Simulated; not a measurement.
# NH− (doublet): correlated methods under varied settings at distance N1–H2 = 1.118 Å

What do other methods and options give for NH− (doublet) at this geometry, and how long do they take?

Computed with an electronic-structure code, Gaussian basis. Level: the settings change from run to run.

24 further runs of the same task are left out: 18 that didn't finish, 6 set aside as unsound or not needed.

## Step 1: The geometry

The geometry derives from a PBE0/def2-TZVPD stationary point (not a proven minimum). One bond is set to the value named and the two fragments are kept rigid.

2 atoms, charge -1, spin multiplicity 2.

Atoms are counted from 1 here; the program's logs count them from 0.

Bond lengths: N1–H2 1.118 Å.

Coordinates:

```xyz
2

N     0.0000    0.0000    0.0000
H     0.0000    0.0000    1.1180
```

## Step 2: NEVPT2(3,8)/6-31G*

Contents of in.yaml:

```yaml
crystal:
  periodic: [false, false, false]
  atoms:
    - {symbol: N, position_ang: [0.000000, 0.000000, 0.000000]}
    - {symbol: H, position_ang: [0.000000, 0.000000, 1.118000]}
basis:
  gaussian: {orbitals: "6-31G*"}
total_charge: -1
magnetization: {spin_polarized: false, initial_magnetization: 1}
correlation: {method: sc_nevpt2, electrons: outside_noble_gas, active_space: {window: {electrons: 3, orbitals: 8}, states: [{multiplicity: 2, weights: [1, 1]}]}}
scf: {lower_state_search: full}
```

Started as:

```bash
> dft run in.yaml --threads 1 --pin off --events-out ev --progress --plain --max-ram 2393MiB
```

The log of the run, shortened:

```text
Functional definition: HF
  name "HF"
  cite "Fock, Z. Phys. 61, 126 (1930) doi:10.1007/BF01340294"
  parent pbe
[...]
265 factors; integrals over basis functions are off by at most 3.3e-8 eV
[...]
mean field -1492.69100813 eV, -54.8553827666 hartree, gradient 2.1e-6 eV, S^2 0.750000; 5 other end points of the search recorded, 0 dependent functions left out
reference -1492.69100813 eV, -54.8553827666 hartree; 5, 4 occupied and 12, 13 virtual orbitals, 265 factors
state -1493.59927141 eV, -54.8887608265 hartree
state -1493.54483460 eV, -54.8867603103 hartree
state -1493.59927141 eV, -54.8887608265 hartree; corrected -1496.31346176 eV, -54.9885054818 hartree
state -1493.54483460 eV, -54.8867603103 hartree; corrected -1496.30081118 eV, -54.9880405818 hartree
state -1493.56074367 eV, -54.8873449582 hartree
state -1493.56074367 eV, -54.8873449582 hartree
state -1493.56074367 eV, -54.8873449582 hartree; corrected -1496.38188532 eV, -54.9910200014 hartree
state -1493.56074367 eV, -54.8873449582 hartree; corrected -1496.38188532 eV, -54.9910200014 hartree
state -1493.56074367 eV, -54.8873449582 hartree; corrected -1496.38188532 eV, -54.9910200014 hartree
state -1493.56074367 eV, -54.8873449582 hartree; corrected -1496.38188532 eV, -54.9910200014 hartree
WARN: the results are in doubt because another end's mean lies 0.011 eV lower, and its corrected mean 0.075 eV higher
Total energy: -1496.38188532 eV, -54.9910200014 hartree
In doubt: another end's mean lies 0.011 eV lower, and its corrected mean 0.075 eV higher
```

It took 1.1 s on 1 thread of Arm Neoverse V1, shared host.

From the report: 56 determinants; active occupations (of the averaged states) 1.49, 1.49, 0.01, 0.01, 0.00, 0.00, 0.00, 0.00. Mind the lines of doubt at the end of the log.

## Step 3: BCCD on UHF/6-31++G**

Contents of in.yaml:

```yaml
crystal:
  periodic: [false, false, false]
  atoms:
    - {symbol: N, position_ang: [0.000000, 0.000000, 0.000000]}
    - {symbol: H, position_ang: [0.000000, 0.000000, 1.118000]}
basis:
  gaussian: {orbitals: "6-31++G**"}
total_charge: -1
magnetization: {spin_polarized: true, initial_magnetization: 1}
correlation: {method: bccd, electrons: all}
```

The command is unchanged.

The log of the run, shortened:

```text
Functional definition: HF
  name "HF"
  cite "Fock, Z. Phys. 61, 126 (1930) doi:10.1007/BF01340294"
  parent pbe
[...]
232 factors; integrals over basis functions are off by at most 1.1e-3 eV
[...]
a density is far from that of the atoms, so the factors are made again for it
241 factors; integrals over basis functions are off by at most 1.1e-3 eV
[...]
mean field -1494.27508011 eV, -54.9135963379 hartree, gradient 1.3e-6 eV, S^2 1.767696; 14 other end points of the search recorded, 0 dependent functions left out
determinant -1494.27508011 eV, -54.9135963379 hartree, with singles and doubles -1497.95251853 eV, -55.0487397074 hartree
determinant -1494.02767142 eV, -54.9045042365 hartree, with singles and doubles -1498.82750339 eV, -55.0808948077 hartree
determinant -1493.44267215 eV, -54.8830059099 hartree, with singles and doubles -1497.38660005 eV, -55.0279425866 hartree
determinant -1491.46569483 eV, -54.8103533331 hartree, with singles and doubles -1495.83930153 eV, -54.9710804148 hartree
determinant -1494.27508011 eV, -54.9135963379 hartree, with singles and doubles -1497.95526757 eV, -55.0488407325 hartree
determinant -1494.02767142 eV, -54.9045042365 hartree, with singles and doubles -1498.83055343 eV, -55.0810068948 hartree
reference -1494.02767142 eV, -54.9045042365 hartree; 5, 4 occupied and 20, 21 virtual orbitals, 241 factors
second order -4.39091721 eV of doubles, -0.00000000 eV of singles
cycle   1  -4.78173947 eV  change    2.1e-2 eV  update   9.4e-3
[...]
cycle  10  -4.78540059 eV  change   -4.3e-6 eV  update   5.5e-6
Total energy: -1498.81307201 eV, -55.0803644643 hartree
```

Wall time 1.5 s (1 thread of Arm Neoverse V1, shared host).

From the report: ⟨S²⟩ of the determinant 0.781 (pure doublet: 0.75); correlation -4.7854 eV; largest double amplitude 0.08.

## Step 4: CCSD(T) on UHF/6-31++G**

Contents of in.yaml:

```yaml
crystal:
  periodic: [false, false, false]
  atoms:
    - {symbol: N, position_ang: [0.000000, 0.000000, 0.000000]}
    - {symbol: H, position_ang: [0.000000, 0.000000, 1.118000]}
basis:
  gaussian: {orbitals: "6-31++G**", point_charges: [{charge: 1.00, position_ang: [3.360, -0.829, -0.467]}]}
total_charge: -1
magnetization: {spin_polarized: true, initial_magnetization: 1}
correlation: {method: ccsd_t, electrons: outside_noble_gas}
scf: {omitted_lower_state_checks: [cluster_reference]}
```

Launched as before.

The log of the run, shortened:

```text
Functional definition: HF
  name "HF"
  cite "Fock, Z. Phys. 61, 126 (1930) doi:10.1007/BF01340294"
  parent pbe
[...]
232 factors; integrals over basis functions are off by at most 1.1e-3 eV
[...]
mean field -1498.96666972 eV, -55.0860090759 hartree, gradient 2.6e-6 eV, S^2 1.423712; 11 other end points of the search recorded, 0 dependent functions left out
1 core orbitals not correlated: weight in the atoms' cores, before any rotation towards them, 1.000 or more for the frozen orbitals, at most 0.000 for the correlated occupied ones
reference -1498.96666972 eV, -55.0860090759 hartree; 4, 3 occupied and 20, 21 virtual orbitals, 232 factors
second order -3.51085618 eV of doubles, -0.00000000 eV of singles
cycle   1  -3.86246126 eV  change   -3.5e-1 eV  update   9.2e-2
[...]
cycle  17  -4.51243258 eV  change    1.4e-6 eV  update   3.3e-6
perturbative correction -0.11382195 eV, -0.0041828796 hartree
Total energy: -1503.59292424 eV, -55.2560207940 hartree
Checks for a lower state left out: cluster_reference
```

It took 0.42 s on 1 thread of Arm Neoverse V1, shared host.

From the report: ⟨S²⟩ of the determinant 1.424 (pure doublet: 0.75); correlation -4.6263 eV; T1 0.136; largest double amplitude 0.12. The determinant is far from a pure spin state, so its energy mixes those of several spin states (harmless only where they are near-degenerate, as at dissociation).

## Step 5: CCSDT on UHF/6-31++G**

Contents of in.yaml:

```yaml
crystal:
  periodic: [false, false, false]
  atoms:
    - {symbol: N, position_ang: [0.000000, 0.000000, 0.000000]}
    - {symbol: H, position_ang: [0.000000, 0.000000, 1.118000]}
basis:
  gaussian: {orbitals: "6-31++G**"}
total_charge: -1
magnetization: {spin_polarized: true, initial_magnetization: 1}
correlation: {method: ccsdt, electrons: all}
accuracy: high
scf: {lower_state_search: off}
output: {forces: true}
```

Same command.

The log of the run, shortened:

```text
Functional definition: HF
  name "HF"
  cite "Fock, Z. Phys. 61, 126 (1930) doi:10.1007/BF01340294"
  parent pbe
[...]
416 factors; integrals over basis functions are off by at most 3.2e-9 eV
[...]
mean field -1494.02767601 eV, -54.9045044051 hartree, gradient 1.8e-8 eV, S^2 0.781114; 0 other end points of the search recorded, 0 dependent functions left out
reference -1494.02767601 eV, -54.9045044051 hartree; 5, 4 occupied and 20, 21 virtual orbitals, 416 factors
second order -4.39093049 eV of doubles, -0.00000000 eV of singles
cycle   1  -4.59194065 eV  change   -2.0e-1 eV  update   7.3e-2
[...]
cycle  33  -4.95088521 eV  change  -5.3e-10 eV  update  6.0e-10
[...]
Total energy: -1498.97856123 eV, -55.0864460809 hartree
Atom 0 at     0.000000     0.000000     0.000000 Å, force    -0.000000     0.000000     1.924244 eV/Å
Atom 1 at     0.000000     0.000000     1.118000 Å, force     0.000000    -0.000000    -1.924244 eV/Å
Dipole moment:    -0.000000     0.000000     0.340339 e Å
Checks for a lower state left out: starts, cluster_reference, orbital_swaps, neighbouring_geometries, increment
```

Run time: 20 s. Hardware: 1 thread of Arm Neoverse V1, shared host; peak memory 0.26 GiB.

From the report: ⟨S²⟩ of the determinant 0.781 (pure doublet: 0.75); correlation -4.9509 eV; T1 0.022; largest double amplitude 0.09.

## Step 6: The runs in one table

 † marks a result that the program doubts.

```tsv
level	correlated	functions	energy (eV)	time
NEVPT2(3,8)/6-31G* (mean of several states) †	outside noble gas	17	-1496.3819	1.1 s
BCCD on UHF/6-31++G**	all	25	-1498.8131	1.5 s
CCSD(T) on UHF/6-31++G** (beside a point charge)	outside noble gas	25	-1503.5929	0.42 s
CCSDT on UHF/6-31++G**	all	25	-1498.9786	20 s
```

## Step 7: Summary of results

```
quantity                                                     value
    runs                                                         4
quickest  CCSD(T) on UHF/6-31++G** (beside a point charge), 0.42 s
 slowest                              CCSDT on UHF/6-31++G**, 20 s
```

In words: Total energies in different bases, with other cores or another treatment of relativity can't be set against each other. CCSDT on UHF/6-31++G** took 48 times as long as CCSD(T) on UHF/6-31++G** (beside a point charge); the jobs differ in more than the method.
